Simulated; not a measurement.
**Data sheet: LuPd$_{3}$ (DFT)**

LuPd3:
```
CELL_PARAMETERS angstrom
      4.01790     0.00000     0.00000
      0.00000     4.01790     0.00000
      0.00000     0.00000     4.01790
ATOMIC_POSITIONS crystal
  Lu 0.00000 0.00000 0.00000
  Pd 0.00000 0.50000 0.50000
  Pd 0.50000 0.00000 0.50000
  Pd 0.50000 0.50000 0.00000
```

Space group Pm-3m (No. 221), Cu3Au type; conventional cell a = b = c = 4.018 Å, α = β = γ = 90.00°.

Method: PBEsol (plane waves, PAW). Geometry: relaxed at this level of theory. Other levels are named where they apply.

**Cell and energy**

Volume per atom: 16.22 Å³
Density: 12.65 g/cm³
Formation energy from the elements (no fitted shifts): -0.89 eV/atom

**Electronic structure**

Electronic character: metallic (no gap)
Density of states at the Fermi level: 0.68 states/eV per atom (mean over ±0.08 eV)
Gap with spin–orbit coupling: none (metallic)

**Mechanics**

- Bulk modulus (Birch–Murnaghan fit): 157 GPa
- Pressure derivative B′: 5.0
- Elastic constants (relaxed ions, GPa): C11 = 215, C12 = 129, C44 = 89.3
- Mechanical stability: stable (all eigenvalues of C positive)
- Hill bulk and shear moduli: 157 and 66.6 GPa
- Young's modulus: 175 GPa
- Poisson's ratio: 0.31
- Debye temperature from the elastic constants: 302 K

**Charges**

Bader charges: Lu +1.57, Pd -0.52 e

Measured values beside these (the calculation is for a static lattice, so differences also hold thermal and zero-point effects unless the basis says static lattice):

| quantity | measured | PBEsol | basis and source |
|---|---|---|---|
| ΔH_f (eV/atom) | -0.92 | -0.89 | room temperature; 298 K; as given in Amanda Wang, Ryan Kingsbury, Matthew McDermott et al., Scientific Reports (2021), doi:10.1038/s41598-021-94550-5 |

The workflow started from an entry of the Crystallography Open Database (COD). Its standing as an ambient phase is unchecked. The cell was relaxed with PBEsol under the symmetry of its start; its stability against distortions is not shown here. The run is not spin-polarised. As this level gives no gap, shear constants depend on the k-mesh and smearing (Fermi–Dirac, 0.1 eV here). The references are the lowest solids computed at this level, not always the standard phases. Spin–orbit coupling is left out wherever it is not named.

Potentials: the later of the program's two PAW sets.
